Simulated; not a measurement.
# BSiCl (singlet): one geometry, many settings

Aim: run BSiCl (singlet) at one geometry under a spread of methods and options, and see what each costs and gives.

Program: an electronic-structure code, Gaussian basis. Level of theory: the settings change from run to run. These are calculated values, not measurements.

27 further runs of the same task are left out: 1 for a known fault of the program, 16 that didn't finish, 10 set aside as unsound or not needed.

## 1. What is computed

The geometry is a PBE0/def2-TZVP stationary point (not a proven minimum).

3 atoms, charge 0, spin multiplicity 1.

Atoms are counted from 1 here; the program's logs count them from 0.

Bond lengths: Cl1–B2 1.685 Å, B2–Si3 1.896 Å. Angles: Cl1–B2–Si3 180.0°.

Geometry (Å):

```mol
BClSi
  3D, bonds by distance, orders not assigned

  3  2  0  0  0  0  0  0  0  0999 V2000
    0.0000    0.0000    1.7556 Cl  0  0
    0.0000    0.0000    0.0703 B   0  0
    0.0000    0.0000   -1.8259 Si  0  0
  1  2  8  0
  2  3  8  0
M  END
```

## 2. BCCD on RHF/cc-pVDZ

in.yaml

```yaml
crystal:
  periodic: [false, false, false]
  atoms:
    - {symbol: Cl, position_ang: [0.000000, 0.000000, 1.755629]}
    - {symbol: B, position_ang: [0.000000, 0.000000, 0.070266]}
    - {symbol: Si, position_ang: [0.000000, 0.000000, -1.825895]}
basis:
  gaussian: {orbitals: cc-pVDZ, point_charges: [{charge: 1.00, position_ang: [4.901, -0.809, -0.293]}]}
magnetization: {spin_polarized: false}
correlation: {method: bccd, electrons: all}
```

Started as:

```bash
> dft run in.yaml --threads 1 --pin off --events-out ev --progress --plain --max-ram 2393MiB
```

The program printed:

```text
Functional definition: HF
  name "HF"
  cite "Fock, Z. Phys. 61, 126 (1930) doi:10.1007/BF01340294"
  parent pbe
  exchange = exact_x
  correlation = 0
512 factors; integrals over basis functions are off by at most 1.1e-3 eV
mean field evaluation 1: about -21034.2599 eV, gradient 1.0e1 eV
mean field evaluation 2: about -21034.4669 eV, gradient 1.1e1 eV
mean field evaluation 4: about -21035.1582 eV, gradient 2.0e0 eV
mean field evaluation 8: about -21035.1964 eV, gradient 2.3e-1 eV
mean field evaluation 16: about -21034.2598 eV, gradient 1.0e1 eV
mean field evaluation 32: about -21035.1785 eV, gradient 1.0e0 eV
mean field evaluation 64: about -21035.1847 eV, gradient 3.0e-2 eV
mean field evaluation 96: about -21034.9148 eV, gradient 2.4e-1 eV
mean field -21035.19736716 eV, -773.0292450743 hartree, gradient 5.9e-6 eV, S^2 0.000000; 6 other end points of the search recorded, 0 dependent functions left out; unrestricted orbitals would lower it
determinant -21035.19736716 eV, -773.0292450743 hartree, with singles and doubles -21044.11283544 eV, -773.3568824905 hartree
determinant -21034.91582727 eV, -773.0188986741 hartree, with singles and doubles -21043.86502539 eV, -773.3477756389 hartree
determinant -21035.19736716 eV, -773.0292450743 hartree, with singles and doubles -21044.11412577 eV, -773.3569299093 hartree
determinant -21034.91582727 eV, -773.0188986741 hartree, with singles and doubles -21043.86777414 eV, -773.3478766537 hartree
reference -21035.19736716 eV, -773.0292450743 hartree; 18, 18 occupied and 32, 32 virtual orbitals, 512 factors
second order -7.91640704 eV of doubles, -0.00000000 eV of singles
cycle   1  -8.89862293 eV  change    1.8e-2 eV  update   1.2e-2
cycle   2  -8.89638247 eV  change    2.2e-3 eV  update   3.2e-3
cycle   3  -8.89674450 eV  change   -3.6e-4 eV  update   8.7e-4
cycle   4  -8.89604686 eV  change    7.0e-4 eV  update   2.6e-4
cycle   5  -8.89605877 eV  change   -1.2e-5 eV  update   1.5e-4
cycle   6  -8.89608702 eV  change   -2.8e-5 eV  update   8.4e-5
cycle   7  -8.89605364 eV  change    3.3e-5 eV  update   4.7e-5
cycle   8  -8.89602884 eV  change    2.5e-5 eV  update   2.4e-5
Total energy: -21044.09339600 eV, -773.3561681043 hartree
```

Wall time 27 s (1 thread of Intel Xeon at 2.50GHz, shared host).

From the report: correlation -8.8960 eV; largest double amplitude 0.14.

## 3. MP2 on RHF/aug-cc-pVDZ

in.yaml

```yaml
crystal:
  periodic: [false, false, false]
  atoms:
    - {symbol: Cl, position_ang: [0.000000, 0.000000, 1.755629]}
    - {symbol: B, position_ang: [0.000000, 0.000000, 0.070266]}
    - {symbol: Si, position_ang: [0.000000, 0.000000, -1.825895]}
basis:
  gaussian: {orbitals: aug-cc-pVDZ, point_charges: [{charge: 0.50, position_ang: [4.493, 0.722, -0.347]}]}
magnetization: {spin_polarized: false}
correlation: {method: mp2, electrons: valence}
accuracy: high
output: {forces: true}
```

Launched as before.

The program printed:

```text
Functional definition: HF
  name "HF"
  cite "Fock, Z. Phys. 61, 126 (1930) doi:10.1007/BF01340294"
  parent pbe
  exchange = exact_x
  correlation = 0
1373 factors; integrals over basis functions are off by at most 3.2e-9 eV
mean field evaluation 1: about -21034.2775 eV, gradient 9.9e0 eV
mean field evaluation 2: about -21034.5007 eV, gradient 1.0e1 eV
mean field evaluation 4: about -21035.2196 eV, gradient 1.5e0 eV
mean field evaluation 8: about -21035.2427 eV, gradient 2.2e-1 eV
mean field evaluation 16: about -21035.2436 eV, gradient 2.6e-8 eV
mean field evaluation 32: about -21035.2435 eV, gradient 4.2e-2 eV
mean field -21035.24364327 eV, -773.0309456900 hartree, gradient 2.6e-8 eV, S^2 0.000000; 4 other end points of the search recorded, 0 dependent functions left out; unrestricted orbitals would lower it
mean field evaluation 64: about -21036.0523 eV, gradient 1.3e-1 eV
11 core orbitals not correlated: weight in the atoms' cores, before any rotation towards them, 1.000 or more for the frozen orbitals, at most 0.000 for the correlated occupied ones
reference -21035.24364327 eV, -773.0309456900 hartree; 7, 7 occupied and 59, 59 virtual orbitals, 1373 factors
second order -7.91129863 eV of doubles, -0.00000000 eV of singles
the calculation of the forces begins
Total energy: -21043.15494190 eV, -773.3216805521 hartree
Atom 0 at     0.000000     0.000000     1.755629 Å, force    -0.061066    -0.009813     0.730735 eV/Å
Atom 1 at     0.000000     0.000000     0.070266 Å, force     0.106284     0.017079     0.068673 eV/Å
Atom 2 at     0.000000     0.000000    -1.825895 Å, force     0.037294     0.005993    -0.768426 eV/Å
Dipole moment:    -0.204536    -0.032868     0.226448 e Å
```

Run time: 33 s. Hardware: 1 thread of Intel Xeon at 2.50GHz, shared host.

## 4. BCCD on UHF/6-31G

in.yaml

```yaml
crystal:
  periodic: [false, false, false]
  atoms:
    - {symbol: Cl, position_ang: [0.000000, 0.000000, 1.755629]}
    - {symbol: B, position_ang: [0.000000, 0.000000, 0.070266]}
    - {symbol: Si, position_ang: [0.000000, 0.000000, -1.825895]}
basis:
  gaussian: {orbitals: 6-31G}
magnetization: {spin_polarized: true, initial_magnetization: 0}
correlation: {method: bccd, electrons: valence}
scf: {lower_state_search: full}
output: {forces: true}
```

Same command.

The program printed:

```text
Functional definition: HF
  name "HF"
  cite "Fock, Z. Phys. 61, 126 (1930) doi:10.1007/BF01340294"
  parent pbe
  exchange = exact_x
  correlation = 0
406 factors; integrals over basis functions are off by at most 1.5e-4 eV
mean field evaluation 1: about -21031.5450 eV, gradient 8.7e0 eV
mean field evaluation 2: about -21031.5492 eV, gradient 8.7e0 eV
mean field evaluation 4: about -21032.3594 eV, gradient 1.2e0 eV
mean field evaluation 8: about -21032.3965 eV, gradient 3.0e-2 eV
mean field evaluation 16: about -21032.4358 eV, gradient 4.1e-1 eV
mean field evaluation 32: about -21033.1035 eV, gradient 4.7e-1 eV
mean field evaluation 64: about -21032.3542 eV, gradient 1.2e0 eV
mean field evaluation 96: about -21033.1077 eV, gradient 2.7e-6 eV
mean field evaluation 128: about -21032.3847 eV, gradient 1.0e0 eV
mean field evaluation 160: about -21033.1075 eV, gradient 3.9e-2 eV
mean field evaluation 192: about -21033.1077 eV, gradient 4.3e-2 eV
mean field evaluation 224: about -21032.3965 eV, gradient 1.3e-2 eV
mean field evaluation 256: about -21033.1077 eV, gradient 9.4e-4 eV
mean field evaluation 288: about -21030.7978 eV, gradient 3.3e-1 eV
mean field evaluation 320: about -21033.1067 eV, gradient 1.9e-1 eV
mean field evaluation 352: about -21030.7696 eV, gradient 4.5e-4 eV
mean field evaluation 384: about -21028.8658 eV, gradient 4.2e-4 eV
mean field evaluation 416: about -21033.1077 eV, gradient 2.3e-3 eV
mean field evaluation 448: about -21030.8092 eV, gradient 3.9e-1 eV
mean field evaluation 480: about -21033.1077 eV, gradient 2.7e-3 eV
mean field evaluation 512: about -21030.9104 eV, gradient 4.4e-4 eV
mean field evaluation 544: about -21030.7604 eV, gradient 5.8e-1 eV
mean field evaluation 576: about -21028.8748 eV, gradient 6.9e-1 eV
mean field evaluation 608: about -21028.2554 eV, gradient 5.5e-2 eV
mean field -21033.10771106 eV, -772.9524516291 hartree, gradient 2.4e-6 eV, S^2 1.000403; 24 other end points of the search recorded, 0 dependent functions left out
determinant -21033.10771106 eV, -772.9524516291 hartree, with singles and doubles -21037.08079678 eV, -773.0984598360 hartree
determinant -21032.44656135 eV, -772.9281548254 hartree, with singles and doubles -21036.66440222 eV, -773.0831576183 hartree
determinant -21032.39649909 eV, -772.9263150711 hartree, with singles and doubles -21036.67211468 eV, -773.0834410462 hartree
determinant -21030.91035222 eV, -772.8717001811 hartree, with singles and doubles -21035.23809274 eV, -773.0307417116 hartree
determinant -21030.83467727 eV, -772.8689191778 hartree, with singles and doubles -21035.25705556 eV, -773.0314385825 hartree
determinant -21030.76956237 eV, -772.8665262495 hartree, with singles and doubles -21035.25668113 eV, -773.0314248226 hartree
determinant -21033.10771106 eV, -772.9524516291 hartree, with singles and doubles -21037.10660179 eV, -773.0994081528 hartree
determinant -21032.44656135 eV, -772.9281548254 hartree, with singles and doubles -21036.66845789 eV, -773.0833066615 hartree
determinant -21032.39649909 eV, -772.9263150711 hartree, with singles and doubles -21036.67282852 eV, -773.0834672791 hartree
11 core orbitals not correlated: weight in the atoms' cores, before any rotation towards them, 1.000 or more for the frozen orbitals, at most 0.000 for the correlated occupied ones
reference -21033.10771106 eV, -772.9524516291 hartree; 7, 7 occupied and 17, 17 virtual orbitals, 406 factors
second order -3.29973602 eV of doubles, -0.00000000 eV of singles
cycle   1  -3.98134147 eV  change    1.8e-2 eV  update   1.5e-2
cycle   2  -3.97373475 eV  change    7.6e-3 eV  update   3.1e-3
cycle   3  -3.97413699 eV  change   -4.0e-4 eV  update   8.0e-4
cycle   4  -3.97371529 eV  change    4.2e-4 eV  update   2.4e-4
cycle   5  -3.97375766 eV  change   -4.2e-5 eV  update   1.3e-4
cycle   6  -3.97371678 eV  change    4.1e-5 eV  update   8.9e-5
cycle   7  -3.97365864 eV  change    5.8e-5 eV  update   7.3e-5
cycle   8  -3.97353871 eV  change    1.2e-4 eV  update   5.3e-5
cycle   9  -3.97347891 eV  change    6.0e-5 eV  update   2.4e-5
cycle  10  -3.97346464 eV  change    1.4e-5 eV  update   8.6e-6
cycle  11  -3.97346360 eV  change    1.0e-6 eV  update   3.1e-6
cycle  12  -3.97346266 eV  change    9.5e-7 eV  update   1.1e-6
cycle  13  -3.97346274 eV  change   -8.3e-8 eV  update   4.1e-7
cycle  14  -3.97346289 eV  change   -1.5e-7 eV  update   1.8e-7
WARN: the results are in doubt because among natural orbitals full CI differs from the method by +0.353 eV
the calculation of the forces begins
Total energy: -21037.08117396 eV, -773.0984736971 hartree
Atom 0 at     0.000000     0.000000     1.755629 Å, force     0.000000     0.000000     2.216859 eV/Å
Atom 1 at     0.000000     0.000000     0.070266 Å, force    -0.000000     0.000000    -1.360768 eV/Å
Atom 2 at     0.000000     0.000000    -1.825895 Å, force     0.000000    -0.000000    -0.856091 eV/Å
Dipole moment:    -0.000000    -0.000000     0.138000 e Å
In doubt: among natural orbitals full CI differs from the method by +0.353 eV
```

Run time: 48 s. Hardware: 1 thread of Intel Xeon at 2.50GHz, shared host.

From the report: ⟨S²⟩ of the determinant 1.000 (pure singlet: 0.00); correlation -3.9735 eV; largest double amplitude 0.23. The determinant is far from a pure spin state, so its energy mixes those of several spin states (harmless only where they are near-degenerate, as at dissociation). The program marks this result as in doubt; its last lines say why.

## 5. CCSD(T) on UHF/def2-SVP

in.yaml, as its differences from that of step 4:

```diff
@@ -7,6 +7,4 @@
 basis:
-  gaussian: {orbitals: 6-31G}
+  gaussian: {orbitals: def2-SVP}
 magnetization: {spin_polarized: true, initial_magnetization: 0}
-correlation: {method: bccd, electrons: valence}
-scf: {lower_state_search: full}
-output: {forces: true}
+correlation: {method: ccsd_t, electrons: outside_noble_gas}
```

The command is unchanged.

The program printed:

```text
Functional definition: HF
  name "HF"
  cite "Fock, Z. Phys. 61, 126 (1930) doi:10.1007/BF01340294"
  parent pbe
  exchange = exact_x
  correlation = 0
470 factors; integrals over basis functions are off by at most 1.3e-3 eV
mean field evaluation 1: about -21027.0709 eV, gradient 7.4e0 eV
mean field evaluation 2: about -21027.0886 eV, gradient 7.5e0 eV
mean field evaluation 4: about -21027.7373 eV, gradient 1.3e0 eV
mean field evaluation 8: about -21027.7679 eV, gradient 1.4e-3 eV
mean field evaluation 16: about -21027.7947 eV, gradient 4.5e-1 eV
mean field evaluation 32: about -21027.7998 eV, gradient 2.7e-2 eV
mean field evaluation 64: about -21027.7998 eV, gradient 1.3e-3 eV
mean field evaluation 96: about -21027.7639 eV, gradient 3.7e-1 eV
mean field evaluation 128: about -21028.6287 eV, gradient 6.0e-6 eV
mean field evaluation 160: about -21027.7855 eV, gradient 2.4e-1 eV
mean field evaluation 192: about -21028.5865 eV, gradient 5.0e-1 eV
mean field evaluation 224: about -21027.7429 eV, gradient 1.4e0 eV
mean field evaluation 256: about -21028.5691 eV, gradient 2.3e0 eV
mean field evaluation 288: about -21027.7679 eV, gradient 1.2e-2 eV
mean field evaluation 320: about -21026.1836 eV, gradient 1.5e-1 eV
mean field evaluation 352: about -21026.1832 eV, gradient 3.5e-4 eV
mean field evaluation 384: about -21026.1601 eV, gradient 1.6e0 eV
mean field evaluation 416: about -21026.1832 eV, gradient 4.0e-3 eV
mean field evaluation 448: about -21027.7676 eV, gradient 9.3e-2 eV
mean field evaluation 480: about -21026.2208 eV, gradient 4.3e-1 eV
mean field evaluation 512: about -21028.6243 eV, gradient 1.4e-1 eV
mean field evaluation 544: about -21027.7668 eV, gradient 3.4e-1 eV
mean field evaluation 576: about -21026.3346 eV, gradient 9.8e-3 eV
mean field evaluation 608: about -21026.2295 eV, gradient 1.6e-1 eV
mean field evaluation 640: about -21026.1832 eV, gradient 3.0e-4 eV
mean field evaluation 672: about -21027.7998 eV, gradient 4.9e-6 eV
mean field -21028.62870426 eV, -772.7878511650 hartree, gradient 1.4e-6 eV, S^2 1.010692; 21 other end points of the search recorded, 0 dependent functions left out
determinant -21028.62870426 eV, -772.7878511650 hartree, with singles and doubles -21036.74033158 eV, -773.0859479708 hartree
determinant -21027.79984618 eV, -772.7573911925 hartree, with singles and doubles -21036.26939424 eV, -773.0686413428 hartree
determinant -21027.76788648 eV, -772.7562166953 hartree, with singles and doubles -21036.28872891 eV, -773.0693518787 hartree
determinant -21026.33462346 eV, -772.7035452507 hartree, with singles and doubles -21034.55319022 eV, -773.0055720084 hartree
determinant -21026.23657587 eV, -772.6999420683 hartree, with singles and doubles -21034.55047900 eV, -773.0054723727 hartree
determinant -21026.18320775 eV, -772.6979808258 hartree, with singles and doubles -21034.57611386 eV, -773.0064144365 hartree
determinant -21028.62870426 eV, -772.7878511650 hartree, with singles and doubles -21036.74744275 eV, -773.0862093014 hartree
determinant -21027.79984618 eV, -772.7573911925 hartree, with singles and doubles -21036.27639041 eV, -773.0688984475 hartree
determinant -21027.76788648 eV, -772.7562166953 hartree, with singles and doubles -21036.29029657 eV, -773.0694094893 hartree
11 core orbitals not correlated: weight in the atoms' cores, before any rotation towards them, 1.000 or more for the frozen orbitals, at most 0.000 for the correlated occupied ones
reference -21028.62870426 eV, -772.7878511650 hartree; 7, 7 occupied and 32, 32 virtual orbitals, 470 factors
second order -7.14668433 eV of doubles, -0.00000000 eV of singles
cycle   1  -8.11873977 eV  change   -1.3e-6 eV  update   1.1e-6
perturbative correction -0.33094526 eV, -0.0121620141 hartree
WARN: the results are in doubt because among natural orbitals full CI differs from the method by +0.562 eV
Total energy: -21037.07838929 eV, -773.0983713627 hartree
In doubt: among natural orbitals full CI differs from the method by +0.562 eV
```

Run time: 81 s. Hardware: 1 thread of Intel Xeon at 2.50GHz, shared host.

From the report: ⟨S²⟩ of the determinant 1.011 (pure singlet: 0.00); correlation -8.4497 eV; T1 0.017; largest double amplitude 0.12. The determinant is far from a pure spin state, so its energy mixes those of several spin states (harmless only where they are near-degenerate, as at dissociation). Mind the lines of doubt at the end of the log.

## 6. All runs side by side

 † marks a result that the program doubts.

```csv
level,correlated,functions,energy (eV),time
BCCD on RHF/cc-pVDZ (beside a point charge),all,50,-21044.0934,27 s
MP2 on RHF/aug-cc-pVDZ (beside a point charge),valence,77,-21043.1549,33 s
BCCD on UHF/6-31G †,valence,35,-21037.0812,48 s
CCSD(T) on UHF/def2-SVP †,outside noble gas,50,-21037.0784,81 s
```

## 7. Outcome

| quantity | value |
| --- | --- |
| runs | 4 |
| quickest | BCCD on RHF/cc-pVDZ (beside a point charge), 27 s |
| slowest | CCSD(T) on UHF/def2-SVP †, 81 s |

In words: Total energies in different bases, with other cores or another treatment of relativity can't be set against each other. CCSD(T) on UHF/def2-SVP † took 3 times as long as BCCD on RHF/cc-pVDZ (beside a point charge); the jobs differ in more than the method.
